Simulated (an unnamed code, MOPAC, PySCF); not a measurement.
**Diamond: properties by level of theory**

Reference values: lattice constant a 3.553 Å (measured, static lattice: zero-point anharmonic expansion removed, our sources range from 3.543 to 3.555; as tabulated in Mejia-Rodriguez and Trickey (2018), arXiv:1807.09216); bulk modulus 455 GPa (measured, 0 K value with the zero-point phonon effect removed; as tabulated in Mejia-Rodriguez and Trickey (2018), arXiv:1807.09216).

```json
[
 {"level (code)": "MNDO semi-empirical Hartree-Fock (MOPAC)", "lattice parameter a (Å)": "3.633", "bulk modulus B0 (GPa)": "769"},
 {"level (code)": "PM7 semi-empirical Hartree-Fock (MOPAC)", "lattice parameter a (Å)": "3.572", "bulk modulus B0 (GPa)": "715"},
 {"level (code)": "Hartree–Fock (unnamed code)", "lattice parameter a (Å)": "3.549", "bulk modulus B0 (GPa)": "498"},
 {"level (code)": "MP2 (PySCF)", "lattice parameter a (Å)": "3.537", "bulk modulus B0 (GPa)": "469"},
 {"level (code)": "CCSD (PySCF)", "lattice parameter a (Å)": "3.542", "bulk modulus B0 (GPa)": "462"}
]
```

Differences from the reference values (errors of the level alone only where the reference is corrected to a static lattice):

```csv
level,lattice constant a (%),bulk modulus (%)
MNDO semi-empirical Hartree-Fock (MOPAC),+2.25,+69
PM7 semi-empirical Hartree-Fock (MOPAC),+0.53,+57
Hartree–Fock,-0.11,+9.5
MP2,-0.45,+3.1
CCSD,-0.31,+1.5
```

Nearest: lattice constant a, Hartree–Fock, CCSD, MP2 and PM7 lie too close together to rank; bulk modulus, CCSD or MP2. The MP2 and CCSD values are uncertain by at least 0.02 Å and 3 % (k mesh, basis and scatter against published values).

Caveats: the method was fitted mainly to molecules (MNDO semi-empirical Hartree-Fock (MOPAC), PM7 semi-empirical Hartree-Fock (MOPAC)); the run uses a supercell at the zone centre in place of a k mesh (MNDO semi-empirical Hartree-Fock (MOPAC), PM7 semi-empirical Hartree-Fock (MOPAC)).

Differences are worked out from the printed values.

Computed values are for the static lattice.

The unnamed code is a first-principles code.
